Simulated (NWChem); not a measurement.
# HBS (hydrogen boron sulfide) at B3LYP/6-31G(d) (Cartesian functions)

Wanted: energy and gradient of HBS (hydrogen boron sulfide). 

The calculation is run with NWChem 7.3.0.

3 further runs of the same task are left out: 3 set aside as unsound or not needed. Runs told in other sessions of the task aren't counted.

**The experiment to reproduce.**

NIST CCCBDB quotes, for the gas: dipole moment 1.3 D.

How close the calculation comes is told below.

### 1 The structure to begin with

HBS: 3 atoms, total charge 0, spin state singlet. As SMILES, `B=S`. Geometry: relaxed at PBE0-D4/def2-TZVP.

Bond lengths: B1–S2 1.598 Å, B1–H3 1.175 Å. Angles: S2–B1–H3 180.0°.

### 2 Energy and gradient at B3LYP/6-31G(d) (Cartesian functions)

The input, run.nw:

```
start run
memory stack 880 mb heap 220 mb global 1100 mb
geometry noautosym nocenter noautoz
   B       -0.038660      -0.014560       0.134750
   S        0.399170       0.147640      -1.393290
   H       -0.360510      -0.133080       1.258530
end
basis cartesian
   * library 6-31G*
end
dft
   xc b3lyp
   grid xfine
   convergence energy 1e-08
   maxiter 100
   mulliken
end
task dft gradient
```

Command:

```
nwchem run.nw > run.out
```

Standard output:

```text
[...]
          Wavefunction type:  closed shell.
          No. of atoms     :     3
          No. of electrons :    22
[...]
          Charge           :     0
          Spin multiplicity:     1
[...]
          AO basis - number of functions:    36
[...]
              XC Information
              --------------
                         B3LYP Method XC Potential
                     Hartree-Fock (Exact) Exchange  0.200
                        Slater Exchange Functional  0.800 local
                    Becke 1988 Exchange Functional  0.720 non-local
              Lee-Yang-Parr Correlation Functional  0.810
                  VWN I RPA Correlation Functional  0.190 local
[...]
 d= 0,ls=0.0,diis     1   -423.5950362702 -4.55D+02  3.57D-02  3.90D-01     0.4
[...]
 d= 0,ls=0.0,diis     8   -423.6538177365  3.45D-09  3.83D-06  2.58D-08     2.4
         Total DFT energy =     -423.653817736477
      One electron energy =     -646.555886487818
           Coulomb energy =      221.193572720711
    Exchange-Corr. energy =      -30.092591099764
 Nuclear repulsion energy =       31.801087130395
[...]
      Total Density - Mulliken Population Analysis
     ---------------------------------------------
    Atom       Charge   Shell Charges
 -----------   ------   -------------------------------------------------------
    1 B    5     4.85   1.99  0.62  1.33  0.43  0.43  0.06
    2 S   16    16.19   2.00  1.99  5.97  1.42  3.01  0.55  1.27 -0.02
    3 H    1     0.96   0.51  0.45
[...]
  wavefunction    = closed shell
                         DFT ENERGY GRADIENTS
    atom               coordinates                        gradient
                 x          y          z           x          y          z
   1 B      -0.073057  -0.027514   0.254641    0.002822   0.001009  -0.009874
   2 S       0.754322   0.278999  -2.632936   -0.002837  -0.001036   0.009912
   3 H      -0.681265  -0.251485   2.378277    0.000015   0.000026  -0.000038
[...]
```

It took 3.9 s on 1 thread of Intel Xeon 6975P-C (Granite Rapids), shared host; peak memory 0.12 GiB.

### 3 Summary of results

Level: B3LYP/6-31G* (Cartesian functions).

| quantity | value |
| --- | --- |
| total energy | -423.65382 Eh |
| dipole moment | 1.54 D |
| HOMO energy | -8.16 eV |
| LUMO energy | -1.09 eV |
| HOMO–LUMO gap | 7.07 eV |
| largest force on an atom | 0.533 eV/Å |

**Reading.** The largest force is 0.53 eV/Å: the shape isn't a stationary point for this species at this level. The measured dipole moment is 1.30 D (NIST CCCBDB); the computed value is 0.24 D (19 %) too high.
